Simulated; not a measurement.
**AlH2− (singlet): correlated methods under varied settings at angle H2–Al1–H3 = 125.3°**

Aim: run AlH2− (singlet) at one geometry under a spread of methods and options, and see what each costs and gives.

Computed with an electronic-structure code, Gaussian basis. Level: the settings change from run to run.

13 further runs of the same task are left out: 7 that didn't finish, 6 set aside as unsound or not needed.

### 1 The geometry

The geometry derives from a PBE0/def2-TZVPD stationary point (not a proven minimum). One angle is set to the value named; bond lengths are kept.

3 atoms, charge -1, spin multiplicity 1.

Atoms are counted from 1 here; the program's logs count them from 0.

Bond lengths: Al1–H2 1.697 Å, Al1–H3 1.697 Å. Angles: H2–Al1–H3 125.3°.

### 2 MRCISD+Q(4,3)/6-31G*

The input, in.yaml:

```yaml
crystal:
  periodic: [false, false, false]
  atoms:
    - {symbol: Al, position_ang: [0.000000, -0.054194, 0.000000]}
    - {symbol: H, position_ang: [0.000000, 0.725364, -1.507139]}
    - {symbol: H, position_ang: [0.000000, 0.725365, 1.507138]}
basis:
  gaussian: {orbitals: "6-31G*"}
total_charge: -1
correlation: {method: fic_mrcisd_q, electrons: outside_noble_gas, active_space: {window: {electrons: 4, orbitals: 3}}}
```

Started as:

```console
dft run in.yaml --threads 1 --pin off --events-out ev --progress --plain --max-ram 2393MiB
```

The log of the run, shortened:

```text
Functional definition: HF
  name "HF"
  cite "Fock, Z. Phys. 61, 126 (1930) doi:10.1007/BF01340294"
  parent pbe
[...]
229 factors; integrals over basis functions are off by at most 6.7e-4 eV
[...]
mean field -6611.89732876 eV, -242.9827451269 hartree, gradient 1.3e-6 eV, S^2 0.000000; 0 other end points of the search recorded, 0 dependent functions left out; unrestricted orbitals would lower it
reference -6611.89732876 eV, -242.9827451269 hartree; 8, 8 occupied and 15, 15 virtual orbitals, 229 factors
state -6612.29582204 eV, -242.9973894849 hartree
contracted CI cycle   1: correlation 0.00000000 eV, 0.0000000000 hartree, residual 8.22e0 eV
contracted CI cycle   2: correlation -1.64388639 eV, -0.0604117107 hartree, residual 1.57e0 eV
contracted CI cycle   3: correlation -1.72623575 eV, -0.0634379939 hartree, residual 5.15e-1 eV
contracted CI cycle   4: correlation -1.73405798 eV, -0.0637254556 hartree, residual 1.42e-1 eV
contracted CI cycle   5: correlation -1.73465750 eV, -0.0637474875 hartree, residual 4.75e-2 eV
contracted CI cycle   6: correlation -1.73472432 eV, -0.0637499429 hartree, residual 1.61e-2 eV
contracted CI cycle   7: correlation -1.73473292 eV, -0.0637502589 hartree, residual 5.88e-3 eV
contracted CI cycle   8: correlation -1.73473414 eV, -0.0637503040 hartree, residual 1.95e-3 eV
contracted CI cycle   9: correlation -1.73473427 eV, -0.0637503084 hartree, residual 6.07e-4 eV
[...]
contracted CI cycle   1: correlation 0.00000000 eV, 0.0000000000 hartree, residual 7.66e0 eV
contracted CI cycle   2: correlation -1.56852209 eV, -0.0576421236 hartree, residual 1.91e0 eV
contracted CI cycle   3: correlation -1.68118028 eV, -0.0617822359 hartree, residual 8.50e-1 eV
contracted CI cycle   4: correlation -1.70235017 eV, -0.0625602149 hartree, residual 5.14e-1 eV
contracted CI cycle   5: correlation -1.70946280 eV, -0.0628215993 hartree, residual 3.10e-1 eV
contracted CI cycle   6: correlation -1.71242748 eV, -0.0629305490 hartree, residual 1.72e-1 eV
contracted CI cycle   7: correlation -1.71323789 eV, -0.0629603311 hartree, residual 9.18e-2 eV
contracted CI cycle   8: correlation -1.71348505 eV, -0.0629694140 hartree, residual 4.57e-2 eV
contracted CI cycle   9: correlation -1.71354351 eV, -0.0629715625 hartree, residual 2.06e-2 eV
contracted CI cycle  10: correlation -1.71355509 eV, -0.0629719882 hartree, residual 1.00e-2 eV
contracted CI cycle  11: correlation -1.71355804 eV, -0.0629720964 hartree, residual 5.20e-3 eV
contracted CI cycle  12: correlation -1.71355881 eV, -0.0629721247 hartree, residual 2.67e-3 eV
contracted CI cycle  13: correlation -1.71355900 eV, -0.0629721318 hartree, residual 1.11e-3 eV
contracted CI cycle  14: correlation -1.71355903 eV, -0.0629721329 hartree, residual 4.44e-4 eV
state -6612.29261047 eV, -242.9972714620 hartree; corrected -6614.13896847 eV, -243.0651238667 hartree
state -6612.29261047 eV, -242.9972714620 hartree; corrected -6614.13896847 eV, -243.0651238667 hartree
WARN: the results are in doubt because another end's mean lies 0.003 eV lower, and its corrected mean 0.006 eV higher
Total energy: -6614.13896847 eV, -243.0651238667 hartree
In doubt: another end's mean lies 0.003 eV lower, and its corrected mean 0.006 eV higher
```

It took 0.51 s on 1 thread of Arm Neoverse V2, shared host.

From the report: 9 determinants; active occupations 2.00, 1.97, 0.03. The program marks this result as in doubt; its last lines say why.

### 3 CCSD on UHF/6-31G*

in.yaml, as its differences from that of step 2:

```diff
@@ -9,2 +9,5 @@
 total_charge: -1
-correlation: {method: fic_mrcisd_q, electrons: outside_noble_gas, active_space: {window: {electrons: 4, orbitals: 3}}}
+magnetization: {spin_polarized: true, initial_magnetization: 0}
+correlation: {method: ccsd, electrons: valence}
+accuracy: high
+scf: {lower_state_search: light}
```

Launched as before.

The log of the run, shortened:

```text
Functional definition: HF
  name "HF"
  cite "Fock, Z. Phys. 61, 126 (1930) doi:10.1007/BF01340294"
  parent pbe
[...]
399 factors; integrals over basis functions are off by at most 2.5e-9 eV
[...]
mean field -6612.21273160 eV, -242.9943359675 hartree, gradient 2.8e-8 eV, S^2 0.726596; 11 other end points of the search recorded, 0 dependent functions left out
determinant -6612.21273160 eV, -242.9943359675 hartree, with singles and doubles -6614.06251700 eV, -243.0623143271 hartree
determinant -6611.66062426 eV, -242.9740463971 hartree, with singles and doubles -6613.75742276 eV, -243.0511023208 hartree
determinant -6609.14716597 eV, -242.8816785085 hartree, with singles and doubles -6611.31247514 eV, -242.9612521528 hartree
determinant -6612.21273160 eV, -242.9943359675 hartree, with singles and doubles -6614.07063811 eV, -243.0626127723 hartree
determinant -6611.66062426 eV, -242.9740463971 hartree, with singles and doubles -6613.77566737 eV, -243.0517727977 hartree
determinant -6611.89732267 eV, -242.9827449032 hartree, with singles and doubles -6614.06314226 eV, -243.0623373050 hartree
determinant -6611.89732267 eV, -242.9827449032 hartree, with singles and doubles -6614.06310229 eV, -243.0623358363 hartree
5 core orbitals not correlated: weight in the atoms' cores, before any rotation towards them, 1.000 or more for the frozen orbitals, at most 0.000 for the correlated occupied ones
reference -6612.21273160 eV, -242.9943359675 hartree; 3, 3 occupied and 15, 15 virtual orbitals, 399 factors
second order -1.31201153 eV of doubles, -0.00000000 eV of singles
cycle   1  -1.85790402 eV  change    2.5e-6 eV  update   2.9e-6
[...]
cycle  16  -1.85790263 eV  change  -7.5e-11 eV  update  6.0e-10
Total energy: -6614.07063423 eV, -243.0626126299 hartree
```

Run time: 0.78 s. Hardware: 1 thread of Arm Neoverse V2, shared host.

From the report: ⟨S²⟩ of the determinant 0.727 (pure singlet: 0.00); correlation -1.8579 eV; T1 0.063; largest double amplitude 0.05. The determinant is far from a pure spin state, so its energy mixes those of several spin states (harmless only where they are near-degenerate, as at dissociation).

### 4 CCSDT(Q) on UHF/def2-mTZVP

in.yaml, as its differences from that of step 3:

```diff
@@ -7,7 +7,6 @@
 basis:
-  gaussian: {orbitals: "6-31G*"}
+  gaussian: {orbitals: def2-mTZVP}
 total_charge: -1
 magnetization: {spin_polarized: true, initial_magnetization: 0}
-correlation: {method: ccsd, electrons: valence}
+correlation: {method: ccsdt_q, electrons: outside_noble_gas, diis_vectors: 4}
 accuracy: high
-scf: {lower_state_search: light}
```

The command is unchanged.

The log of the run, shortened:

```text
Functional definition: HF
  name "HF"
  cite "Fock, Z. Phys. 61, 126 (1930) doi:10.1007/BF01340294"
  parent pbe
[...]
472 factors; integrals over basis functions are off by at most 3.3e-9 eV
[...]
mean field -6612.67631389 eV, -243.0113723026 hartree, gradient 4.8e-8 eV, S^2 0.707547; 12 other end points of the search recorded, 0 dependent functions left out
determinant -6612.67631389 eV, -243.0113723026 hartree, with singles and doubles -6614.41960097 eV, -243.0754369209 hartree
determinant -6612.08354103 eV, -242.9895883018 hartree, with singles and doubles -6614.11460825 eV, -243.0642286453 hartree
determinant -6609.57341913 eV, -242.8973430231 hartree, with singles and doubles -6611.61706458 eV, -242.9724456082 hartree
determinant -6609.38257021 eV, -242.8903294547 hartree, with singles and doubles -6611.21876177 eV, -242.9578082501 hartree
determinant -6612.67631389 eV, -243.0113723026 hartree, with singles and doubles -6614.42947456 eV, -243.0757997688 hartree
determinant -6612.08354103 eV, -242.9895883018 hartree, with singles and doubles -6614.13218521 eV, -243.0648745865 hartree
determinant -6612.38518206 eV, -243.0006734052 hartree, with singles and doubles -6614.42680141 eV, -243.0757015324 hartree
determinant -6612.38518206 eV, -243.0006734052 hartree, with singles and doubles -6614.42691519 eV, -243.0757057137 hartree
5 core orbitals not correlated: weight in the atoms' cores, before any rotation towards them, 1.000 or more for the frozen orbitals, at most 0.000 for the correlated occupied ones
reference -6612.67631389 eV, -243.0113723026 hartree; 3, 3 occupied and 20, 20 virtual orbitals, 472 factors
second order -1.23673332 eV of doubles, -0.00000000 eV of singles
cycle   1  -1.54781852 eV  change   -3.1e-1 eV  update   6.0e-2
[...]
cycle  62  -1.80598999 eV  change  -9.0e-11 eV  update  5.2e-10
perturbative correction -0.00183710 eV, -0.0000675122 hartree
Total energy: -6614.48414098 eV, -243.0778087228 hartree
```

It took 4.8 s on 1 thread of Arm Neoverse V2, shared host.

From the report: ⟨S²⟩ of the determinant 0.708 (pure singlet: 0.00); correlation -1.8078 eV; T1 0.134; largest double amplitude 0.20. The determinant is far from a pure spin state, so its energy mixes those of several spin states (harmless only where they are near-degenerate, as at dissociation).

### 5 CCSDT(Q)/B on UHF/6-31++G**

in.yaml, as its differences from that of step 4:

```diff
@@ -7,6 +7,6 @@
 basis:
-  gaussian: {orbitals: def2-mTZVP}
+  gaussian: {orbitals: "6-31++G**"}
 total_charge: -1
 magnetization: {spin_polarized: true, initial_magnetization: 0}
-correlation: {method: ccsdt_q, electrons: outside_noble_gas, diis_vectors: 4}
-accuracy: high
+correlation: {method: ccsdt_q_b, electrons: outside_noble_gas}
+scf: {lower_state_search: light}
```

Same command.

The log of the run, shortened:

```text
Functional definition: HF
  name "HF"
  cite "Fock, Z. Phys. 61, 126 (1930) doi:10.1007/BF01340294"
  parent pbe
[...]
540 factors; integrals over basis functions are off by at most 2.4e-7 eV
[...]
a density is far from that of the atoms, so the factors are made again for it
564 factors; integrals over basis functions are off by at most 1.3e-7 eV
[...]
mean field -6612.51457261 eV, -243.0054284202 hartree, gradient 3.0e-6 eV, S^2 0.692371; 15 other end points of the search recorded, 0 dependent functions left out
determinant -6612.51457261 eV, -243.0054284202 hartree, with singles and doubles -6614.76684257 eV, -243.0881978145 hartree
determinant -6612.01412615 eV, -242.9870373520 hartree, with singles and doubles -6614.36213533 eV, -243.0733250976 hartree
determinant -6610.67923911 eV, -242.9379811579 hartree, with singles and doubles -6612.82276264 eV, -243.0167541946 hartree
[...]
determinant -6612.01412615 eV, -242.9870373520 hartree, with singles and doubles -6614.39659613 eV, -243.0745915086 hartree
determinant -6612.26873438 eV, -242.9963940319 hartree, with singles and doubles -6614.80728038 eV, -243.0896838766 hartree
determinant -6612.26873438 eV, -242.9963940319 hartree, with singles and doubles -6614.80740024 eV, -243.0896882815 hartree
5 core orbitals not correlated: weight in the atoms' cores, before any rotation towards them, 1.000 or more for the frozen orbitals, at most 0.000 for the correlated occupied ones
reference -6612.51457261 eV, -243.0054284202 hartree; 3, 3 occupied and 27, 27 virtual orbitals, 564 factors
second order -1.68879057 eV of doubles, -0.00000000 eV of singles
cycle   1  -2.04751411 eV  change   -3.6e-1 eV  update   6.3e-2
[...]
cycle  26  -2.36456048 eV  change    2.2e-7 eV  update   4.1e-7
perturbative correction -0.00269931 eV, -0.0000991977 hartree
Total energy: -6614.88183240 eV, -243.0924236128 hartree
```

It took 9 s on 1 thread of Arm Neoverse V2, shared host.

From the report: ⟨S²⟩ of the determinant 0.692 (pure singlet: 0.00); correlation -2.3673 eV; T1 0.163; largest double amplitude 0.12. The determinant is far from a pure spin state, so its energy mixes those of several spin states (harmless only where they are near-degenerate, as at dissociation).

### 6 BCCD(T) on UHF/pcseg-2

in.yaml, as its differences from that of step 5:

```diff
@@ -7,6 +7,5 @@
 basis:
-  gaussian: {orbitals: "6-31++G**"}
+  gaussian: {orbitals: pcseg-2}
 total_charge: -1
 magnetization: {spin_polarized: true, initial_magnetization: 0}
-correlation: {method: ccsdt_q_b, electrons: outside_noble_gas}
-scf: {lower_state_search: light}
+correlation: {method: bccd_t, electrons: outside_noble_gas}
```

The command is unchanged.

The log of the run, shortened:

```text
Functional definition: HF
  name "HF"
  cite "Fock, Z. Phys. 61, 126 (1930) doi:10.1007/BF01340294"
  parent pbe
[...]
379 factors; integrals over basis functions are off by at most 3.3e-4 eV
[...]
mean field -6612.86245642 eV, -243.0182129143 hartree, gradient 2.9e-6 eV, S^2 0.712484; 13 other end points of the search recorded, 0 dependent functions left out
determinant -6612.86245642 eV, -243.0182129143 hartree, with singles and doubles -6615.64400353 eV, -243.1204328851 hartree
determinant -6612.34573446 eV, -242.9992237324 hartree, with singles and doubles -6615.24168715 eV, -243.1056480308 hartree
determinant -6610.01931322 eV, -242.9137293290 hartree, with singles and doubles -6612.84774192 eV, -243.0176721664 hartree
determinant -6610.00197008 eV, -242.9130919802 hartree, with singles and doubles -6612.65887013 eV, -243.0107312563 hartree
determinant -6609.96608291 eV, -242.9117731508 hartree, with singles and doubles -6612.90086589 eV, -243.0196244361 hartree
determinant -6612.86245642 eV, -243.0182129143 hartree, with singles and doubles -6615.59902380 eV, -243.1187799106 hartree
determinant -6612.34573446 eV, -242.9992237324 hartree, with singles and doubles -6615.17783621 eV, -243.1033015521 hartree
5 core orbitals not correlated: weight in the atoms' cores, before any rotation towards them, 1.000 or more for the frozen orbitals, at most 0.000 for the correlated occupied ones
reference -6612.86245642 eV, -243.0182129143 hartree; 3, 3 occupied and 54, 54 virtual orbitals, 379 factors
second order -2.11428117 eV of doubles, -0.00000000 eV of singles
cycle   1  -2.77077852 eV  change   -3.4e-2 eV  update   2.8e-2
[...]
cycle  26  -2.74209172 eV  change   -4.6e-6 eV  update   8.3e-7
perturbative correction -0.07192907 eV, -0.0026433444 hartree
Total energy: -6615.67647720 eV, -243.1216262707 hartree
```

Wall time 5.5 s (1 thread of Arm Neoverse V2, shared host).

From the report: ⟨S²⟩ of the determinant 0.712 (pure singlet: 0.00); correlation -2.8140 eV; largest double amplitude 0.12. The determinant is far from a pure spin state, so its energy mixes those of several spin states (harmless only where they are near-degenerate, as at dissociation).

### 7 All runs side by side

Where basis and cores are those of an earlier FCI/6-31++G** run (-6614.8835 eV), and the state is the same kind, the miss against it is given. † marks a result that the program doubts.

```
                      level         correlated  functions  energy (eV)  from FCI (meV)    time
     MRCISD+Q(4,3)/6-31G* †  outside noble gas         23   -6614.1390                  0.51 s
         CCSD on UHF/6-31G*            valence         23   -6614.0706                  0.78 s
 CCSDT(Q) on UHF/def2-mTZVP  outside noble gas         28   -6614.4841                   4.8 s
CCSDT(Q)/B on UHF/6-31++G**  outside noble gas         35   -6614.8818             1.6     9 s
     BCCD(T) on UHF/pcseg-2  outside noble gas         62   -6615.6765                   5.5 s
```

### 8 What came out

```
quantity                             value
    runs                                 5
quickest    MRCISD+Q(4,3)/6-31G* †, 0.51 s
 slowest  CCSDT(Q)/B on UHF/6-31++G**, 9 s
```

Total energies in different bases, with other cores or another treatment of relativity can't be set against each other. CCSDT(Q)/B on UHF/6-31++G** took 18 times as long as MRCISD+Q(4,3)/6-31G* †; the jobs differ in more than the method.
